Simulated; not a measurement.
We consider 1T (CdI2-type) HfS2, described by PBE-D3(BJ)+SOC (plane waves, PAW).

Settings: plane-wave cutoff 520 eV, 12×12×6 k mesh (along the axes of the cell as run), PAW data made under PBE.

Computed at the level's own relaxed cell.

Question: Predict the elastic constant C44, Poisson ratio (of a polycrystal, from the Voigt–Reuss–Hill averages), elastic constant C11, elastic constant C13, elastic constant C12, elastic constant C33 and elastic constant C66.

Answer: 
* **elastic constant C44**: 12.2 GPa
* **Poisson ratio**: 0.208
* **elastic constant C11**: 144 GPa
* **elastic constant C13**: 8.00 GPa
* **elastic constant C12**: 26.2 GPa
* **elastic constant C33**: 43.2 GPa
* **elastic constant C66**: 59.0 GPa

Measured, for comparison: elastic constant C33 39.4 GPa (temperature not stated, not corrected to a static lattice; as tabulated in Björkman et al. (2012), arXiv:1206.3542). Computed (rounded) less measured: elastic constant C33 +10 %. A static lattice is as a rule a little smaller and stiffer than an uncorrected measurement, which narrows the difference in the elastic constant C33 and would widen misses of the other sign.

Elastic constants are with the ions relaxed.

The computed numbers hold no vibrational or temperature effects.

It cost very roughly 60 core-minutes of CPU time.

The program is an electronic-structure code.
